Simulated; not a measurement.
# AlH (triplet): correlated methods under varied settings at distance Al1–H2 = 2.567 Å

Aim: run AlH (triplet) at one geometry under a spread of methods and options, and see what each costs and gives.

The runs use an electronic-structure code, Gaussian basis; the settings change from run to run.

17 further runs of the same task are left out: 4 for a known fault of the program, 10 that didn't finish, 3 set aside as unsound or not needed.

## 1. The system

The geometry derives from a PBE0/def2-TZVP stationary point (not a proven minimum). One bond is set to the value named and the two fragments are kept rigid.

2 atoms, charge 0, spin multiplicity 3.

Atoms are counted from 1 here; the program's logs count them from 0.

No contacts short enough for the rule that draws bonds.

## 2. NEVPT2(4,10)/6-31++G**

Contents of in.yaml:

```yaml
crystal:
  periodic: [false, false, false]
  atoms:
    - {symbol: Al, position_ang: [0.000000, 0.000000, 0.000000]}
    - {symbol: H, position_ang: [0.000000, 0.000000, 2.567000]}
basis:
  gaussian: {orbitals: "6-31++G**"}
magnetization: {spin_polarized: false, initial_magnetization: 2}
correlation: {method: sc_nevpt2, electrons: valence, active_space: {window: {electrons: 4, orbitals: 10}}}
scf: {lower_state_search: off}
```

Command:

```
> dft run in.yaml --threads 1 --pin off --events-out ev --progress --plain --max-ram 2393MiB
```

Standard output:

```text
Functional definition: HF
  name "HF"
  cite "Fock, Z. Phys. 61, 126 (1930) doi:10.1007/BF01340294"
  parent pbe
  exchange = exact_x
  correlation = 0
these checks for a lower state are left out or cut short: stability, starts, cluster_reference, orbital_swaps, neighbouring_geometries, increment
236 factors; integrals over basis functions are off by at most 4.3e-4 eV
mean field evaluation 1: about -6593.8876 eV, gradient 4.5e0 eV
mean field evaluation 2: about -6593.8889 eV, gradient 4.5e0 eV
mean field evaluation 4: about -6594.7388 eV, gradient 1.0e0 eV
mean field evaluation 8: about -6594.7494 eV, gradient 2.4e-3 eV
mean field -6594.74941554 eV, -242.3525709394 hartree, gradient 2.3e-6 eV, S^2 2.000000; 0 other end points of the search recorded, 0 dependent functions left out
reference -6594.74941554 eV, -242.3525709394 hartree; 8, 6 occupied and 21, 23 virtual orbitals, 236 factors
state -6596.04607823 eV, -242.4002224145 hartree
state -6596.04607823 eV, -242.4002224145 hartree; corrected -6596.11539885 eV, -242.4027699003 hartree
Total energy: -6596.11539885 eV, -242.4027699003 hartree
Checks for a lower state left out: stability, starts, cluster_reference, orbital_swaps, neighbouring_geometries, increment
```

Wall time 2.5 s (1 thread of Arm Neoverse V1, shared host).

From the report: 1,008 determinants; active occupations 1.89, 1.00, 0.99, 0.05, 0.04, 0.01, 0.01, 0.01, 0.01, 0.00.

## 3. FCI/cc-pVDZ

Contents of in.yaml:

```yaml
crystal:
  periodic: [false, false, false]
  atoms:
    - {symbol: Al, position_ang: [0.000000, 0.000000, 0.000000]}
    - {symbol: H, position_ang: [0.000000, 0.000000, 2.567000]}
basis:
  gaussian: {orbitals: cc-pVDZ}
magnetization: {spin_polarized: false, initial_magnetization: 2}
correlation: {method: fci, electrons: valence}
scf: {lower_state_search: full}
```

Launched as before.

Standard output, shortened:

```text
Functional definition: HF
  name "HF"
  cite "Fock, Z. Phys. 61, 126 (1930) doi:10.1007/BF01340294"
  parent pbe
[...]
395 factors; integrals over basis functions are off by at most 2.1e-7 eV
[...]
mean field -6595.17725826 eV, -242.3682938692 hartree, gradient 1.7e-6 eV, S^2 2.000000; 14 other end points of the search recorded, 0 dependent functions left out
[...]
determinant -6595.17725826 eV, -242.3682938692 hartree, with singles and doubles -6596.65575148 eV, -242.4226274928 hartree
determinant -6594.40251075 eV, -242.3398224234 hartree, with singles and doubles -6595.82775895 eV, -242.3921993289 hartree
5 core orbitals not correlated: weight in the atoms' cores, before any rotation towards them, 1.000 or more for the frozen orbitals, at most 0.000 for the correlated occupied ones
reference -6595.17725826 eV, -242.3682938692 hartree; 3, 1 occupied and 15, 17 virtual orbitals, 395 factors
state -6596.69988736 eV, -242.4242494566 hartree
Total energy: -6596.69988736 eV, -242.4242494566 hartree
```

Run time: 0.81 s. Hardware: 1 thread of Arm Neoverse V1, shared host.

From the report: 5,840 determinants, symmetry B1.

## 4. CCSD on UHF/cc-pVTZ-DK

Contents of in.yaml:

```yaml
crystal:
  periodic: [false, false, false]
  atoms:
    - {symbol: Al, position_ang: [0.000000, 0.000000, 0.000000]}
    - {symbol: H, position_ang: [0.000000, 0.000000, 2.567000]}
basis:
  gaussian: {orbitals: cc-pVTZ-DK}
magnetization: {spin_polarized: true, initial_magnetization: 2}
correlation: {method: ccsd, electrons: outside_noble_gas}
```

The command is unchanged.

Standard output, shortened:

```text
Functional definition: HF
  name "HF"
  cite "Fock, Z. Phys. 61, 126 (1930) doi:10.1007/BF01340294"
  parent pbe
[...]
287 factors; integrals over basis functions are off by at most 1.2e-3 eV
[...]
mean field -6607.34893431 eV, -242.8155947140 hartree, gradient 1.9e-6 eV, S^2 2.062994; 12 other end points of the search recorded, 0 dependent functions left out
determinant -6607.34893431 eV, -242.8155947140 hartree, with singles and doubles -6608.86405025 eV, -242.8712741978 hartree
determinant -6606.50582805 eV, -242.7846111305 hartree, with singles and doubles -6608.06243637 eV, -242.8418154309 hartree
determinant -6605.00618604 eV, -242.7295003030 hartree, with singles and doubles -6605.51694084 eV, -242.7482701956 hartree
5 core orbitals not correlated: weight in the atoms' cores, before any rotation towards them, 1.000 or more for the frozen orbitals, at most 0.000 for the correlated occupied ones
reference -6607.34893431 eV, -242.8155947140 hartree; 3, 1 occupied and 40, 42 virtual orbitals, 287 factors
second order -1.01308588 eV of doubles, -0.00000000 eV of singles
cycle   1  -1.47032583 eV  change   -8.0e-2 eV  update   2.0e-2
[...]
cycle  12  -1.48307999 eV  change   -1.4e-6 eV  update   2.2e-6
Total energy: -6608.83201430 eV, -242.8700968983 hartree
Relativity: scalar
```

It took 1.1 s on 1 thread of Arm Neoverse V1, shared host.

From the report: ⟨S²⟩ of the determinant 2.063 (pure triplet: 2.00); correlation -1.4831 eV; T1 0.031; largest double amplitude 0.10.

## 5. MP2 on ROHF/6-31G

Contents of in.yaml:

```yaml
crystal:
  periodic: [false, false, false]
  atoms:
    - {symbol: Al, position_ang: [0.000000, 0.000000, 0.000000]}
    - {symbol: H, position_ang: [0.000000, 0.000000, 2.567000]}
basis:
  gaussian: {orbitals: 6-31G}
magnetization: {spin_polarized: false, initial_magnetization: 2}
correlation: {method: mp2, electrons: all}
scf: {lower_state_search: light}
```

The command is unchanged.

Standard output, shortened:

```text
Functional definition: HF
  name "HF"
  cite "Fock, Z. Phys. 61, 126 (1930) doi:10.1007/BF01340294"
  parent pbe
[...]
170 factors; integrals over basis functions are off by at most 2.0e-4 eV
[...]
mean field -6594.70413585 eV, -242.3509069413 hartree, gradient 2.6e-6 eV, S^2 2.000000; 11 other end points of the search recorded, 0 dependent functions left out
[...]
reference -6594.70413585 eV, -242.3509069413 hartree; 8, 6 occupied and 7, 9 virtual orbitals, 170 factors
second order -0.56744552 eV of doubles, -0.01548471 eV of singles
Total energy: -6595.28706608 eV, -242.3723292321 hartree
```

Run time: 0.21 s. Hardware: 1 thread of Arm Neoverse V1, shared host.

## 6. CCSDT on ROHF/def2-mTZVP

Contents of in.yaml:

```yaml
crystal:
  periodic: [false, false, false]
  atoms:
    - {symbol: Al, position_ang: [0.000000, 0.000000, 0.000000]}
    - {symbol: H, position_ang: [0.000000, 0.000000, 2.567000]}
basis:
  gaussian: {orbitals: def2-mTZVP}
magnetization: {spin_polarized: false, initial_magnetization: 2}
correlation: {method: ccsdt, electrons: outside_noble_gas}
scf: {omitted_lower_state_checks: [cluster_reference]}
output: {forces: true}
```

Launched as before.

Standard output, shortened:

```text
Functional definition: HF
  name "HF"
  cite "Fock, Z. Phys. 61, 126 (1930) doi:10.1007/BF01340294"
  parent pbe
[...]
355 factors; integrals over basis functions are off by at most 1.5e-7 eV
[...]
mean field -6595.17731216 eV, -242.3682958500 hartree, gradient 5.6e-6 eV, S^2 2.000000; 11 other end points of the search recorded, 0 dependent functions left out
5 core orbitals not correlated: weight in the atoms' cores, before any rotation towards them, 1.000 or more for the frozen orbitals, at most 0.000 for the correlated occupied ones
reference -6595.17731216 eV, -242.3682958500 hartree; 3, 1 occupied and 17, 19 virtual orbitals, 355 factors
second order -0.74429028 eV of doubles, -0.04109248 eV of singles
cycle   1  -1.01442367 eV  change   -2.3e-1 eV  update   5.9e-2
[...]
cycle  15  -1.21234887 eV  change    2.1e-8 eV  update   3.1e-7
[...]
Total energy: -6596.38966103 eV, -242.4128488494 hartree
Atom 0 at     0.000000     0.000000     0.000000 Å, force    -0.000000     0.000000     0.293607 eV/Å
Atom 1 at     0.000000     0.000000     2.567000 Å, force    -0.000000    -0.000000    -0.293607 eV/Å
Dipole moment:    -0.000000     0.000000    -0.037751 e Å
Checks for a lower state left out: cluster_reference
```

Wall time 1.6 s (1 thread of Arm Neoverse V1, shared host).

From the report: correlation -1.2123 eV; T1 0.043; largest double amplitude 0.12.

## 7. CISD/STO-3G

Contents of in.yaml:

```yaml
crystal:
  periodic: [false, false, false]
  atoms:
    - {symbol: Al, position_ang: [0.000000, 0.000000, 0.000000]}
    - {symbol: H, position_ang: [0.000000, 0.000000, 2.567000]}
basis:
  gaussian: {orbitals: STO-3G}
magnetization: {spin_polarized: false, initial_magnetization: 2}
hamiltonian: {pseudopotentials: {relativity: scalar}}
correlation: {active_space: {ras: {orbitals: [1, 2, 2], electrons: 4, max_holes: 2, max_particles: 2}, fixed_orbitals: true}}
output: {forces: true}
```

The command is unchanged.

Standard output, shortened:

```text
Functional definition: HF
  name "HF"
  cite "Fock, Z. Phys. 61, 126 (1930) doi:10.1007/BF01340294"
  parent pbe
[...]
101 factors; integrals over basis functions are off by at most 4.7e-5 eV
[...]
mean field -6521.58681399 eV, -239.6638949239 hartree, gradient 1.9e-6 eV, S^2 2.000000; 8 other end points of the search recorded, 0 dependent functions left out
reference -6521.58681399 eV, -239.6638949239 hartree; 8, 6 occupied and 2, 4 virtual orbitals, 101 factors
state -6522.29978138 eV, -239.6900959921 hartree
[...]
Total energy: -6522.29978138 eV, -239.6900959921 hartree
Relativity: scalar
Atom 0 at     0.000000     0.000000     0.000000 Å, force    -0.000000     0.000000     0.297094 eV/Å
Atom 1 at     0.000000     0.000000     2.567000 Å, force     0.000000    -0.000000    -0.297094 eV/Å
Dipole moment:     0.000000     0.000000    -0.053676 e Å
```

Run time: 0.09 s. Hardware: 1 thread of Arm Neoverse V1, shared host.

From the report: 22 determinants.

## 8. MP2 on ROHF/pcseg-2

Contents of in.yaml:

```yaml
crystal:
  periodic: [false, false, false]
  atoms:
    - {symbol: Al, position_ang: [0.000000, 0.000000, 0.000000]}
    - {symbol: H, position_ang: [0.000000, 0.000000, 2.567000]}
basis:
  gaussian: {orbitals: pcseg-2}
magnetization: {spin_polarized: false, initial_magnetization: 2}
correlation: {method: mp2, electrons: outside_noble_gas}
```

Launched as before.

Standard output, shortened:

```text
Functional definition: HF
  name "HF"
  cite "Fock, Z. Phys. 61, 126 (1930) doi:10.1007/BF01340294"
  parent pbe
[...]
290 factors; integrals over basis functions are off by at most 5.3e-4 eV
[...]
mean field -6595.11797667 eV, -242.3661153111 hartree, gradient 2.0e-6 eV, S^2 2.000000; 10 other end points of the search recorded, 0 dependent functions left out
[...]
5 core orbitals not correlated: weight in the atoms' cores, before any rotation towards them, 1.000 or more for the frozen orbitals, at most 0.000 for the correlated occupied ones
reference -6595.11797667 eV, -242.3661153111 hartree; 3, 1 occupied and 40, 42 virtual orbitals, 290 factors
second order -0.95506014 eV of doubles, -0.05219126 eV of singles
Total energy: -6596.12522806 eV, -242.4031311170 hartree
```

Wall time 0.66 s (1 thread of Arm Neoverse V1, shared host).

## 9. NEVPT4(SD)(4,7)/cc-pVDZ

Contents of in.yaml:

```yaml
crystal:
  periodic: [false, false, false]
  atoms:
    - {symbol: Al, position_ang: [0.000000, 0.000000, 0.000000]}
    - {symbol: H, position_ang: [0.000000, 0.000000, 2.567000]}
basis:
  gaussian: {orbitals: cc-pVDZ}
magnetization: {spin_polarized: false, initial_magnetization: 2}
correlation: {method: fic_nevpt4_sd, electrons: valence, active_space: {window: {electrons: 4, orbitals: 7}}}
scf: {lower_state_search: off}
```

The command is unchanged.

Standard output, shortened:

```text
Functional definition: HF
  name "HF"
  cite "Fock, Z. Phys. 61, 126 (1930) doi:10.1007/BF01340294"
  parent pbe
[...]
224 factors; integrals over basis functions are off by at most 1.0e-3 eV
[...]
mean field -6595.17722166 eV, -242.3682925245 hartree, gradient 1.5e-6 eV, S^2 2.000000; 0 other end points of the search recorded, 0 dependent functions left out
reference -6595.17722166 eV, -242.3682925245 hartree; 8, 6 occupied and 15, 17 virtual orbitals, 224 factors
state -6596.27361069 eV, -242.4085840780 hartree
state -6596.27361069 eV, -242.4085840780 hartree; corrected -6596.67347487 eV, -242.4232788155 hartree
Total energy: -6596.67347487 eV, -242.4232788155 hartree
Checks for a lower state left out: stability, starts, cluster_reference, orbital_swaps, neighbouring_geometries, increment
```

Wall time 0.87 s (1 thread of Arm Neoverse V1, shared host).

From the report: 441 determinants; active occupations 1.89, 1.00, 0.99, 0.06, 0.04, 0.01, 0.01.

## 10. MP2 on UHF/def2-SVP

Contents of in.yaml:

```yaml
crystal:
  periodic: [false, false, false]
  atoms:
    - {symbol: Al, position_ang: [0.000000, 0.000000, 0.000000]}
    - {symbol: H, position_ang: [0.000000, 0.000000, 2.567000]}
basis:
  gaussian: {orbitals: def2-SVP, fitting: {mean_field: def2-universal-jkfit}}
magnetization: {spin_polarized: true, initial_magnetization: 2}
correlation: {method: mp2, electrons: valence}
```

The command is unchanged.

Standard output:

```text
Functional definition: HF
  name "HF"
  cite "Fock, Z. Phys. 61, 126 (1930) doi:10.1007/BF01340294"
  parent pbe
  exchange = exact_x
  correlation = 0
146 factors; integrals over basis functions are off by at most 5.6e-1 eV
mean field evaluation 1: about -6592.4954 eV, gradient 4.4e0 eV
mean field evaluation 2: about -6592.8777 eV, gradient 2.3e0 eV
mean field evaluation 4: about -6593.0380 eV, gradient 1.8e-1 eV
mean field evaluation 8: about -6593.0384 eV, gradient 2.7e-1 eV
mean field evaluation 16: about -6592.2766 eV, gradient 5.9e-1 eV
mean field evaluation 32: about -6592.7740 eV, gradient 1.8e0 eV
mean field -6593.03934293 eV, -242.2897269301 hartree, gradient 2.3e-6 eV, S^2 2.052838; 11 other end points of the search recorded, 0 dependent functions left out
5 core orbitals not correlated: weight in the atoms' cores, before any rotation towards them, 1.000 or more for the frozen orbitals, at most 0.000 for the correlated occupied ones
reference -6593.03934293 eV, -242.2897269301 hartree; 3, 1 occupied and 15, 17 virtual orbitals, 146 factors
second order -0.79387094 eV of doubles, -0.00000000 eV of singles
Total energy: -6593.83321387 eV, -242.3189011491 hartree
```

It took 0.15 s on 1 thread of Arm Neoverse V1, shared host.

From the report: ⟨S²⟩ of the determinant 2.053 (pure triplet: 2.00).

## 11. All runs side by side

```
                       level         correlated  functions  energy (eV)    time
      NEVPT2(4,10)/6-31++G**            valence         29   -6596.1154   2.5 s
                 FCI/cc-pVDZ            valence         23   -6596.6999  0.81 s
      CCSD on UHF/cc-pVTZ-DK  outside noble gas         48   -6608.8320   1.1 s
           MP2 on ROHF/6-31G                all         15   -6595.2871  0.21 s
    CCSDT on ROHF/def2-mTZVP  outside noble gas         25   -6596.3897   1.6 s
CISD/STO-3G (relativity set)  outside noble gas         10   -6522.2998  0.09 s
         MP2 on ROHF/pcseg-2  outside noble gas         48   -6596.1252  0.66 s
     NEVPT4(SD)(4,7)/cc-pVDZ            valence         23   -6596.6735  0.87 s
         MP2 on UHF/def2-SVP            valence         23   -6593.8332  0.15 s
```

## 12. Summary of results

| quantity | value |
| --- | --- |
| runs | 9 |
| quickest | CISD/STO-3G (relativity set), 0.09 s |
| slowest | NEVPT2(4,10)/6-31++G**, 2.5 s |

In words: Total energies in different bases, with other cores or another treatment of relativity can't be set against each other. NEVPT2(4,10)/6-31++G** took 28 times as long as CISD/STO-3G (relativity set); the jobs differ in more than the method.
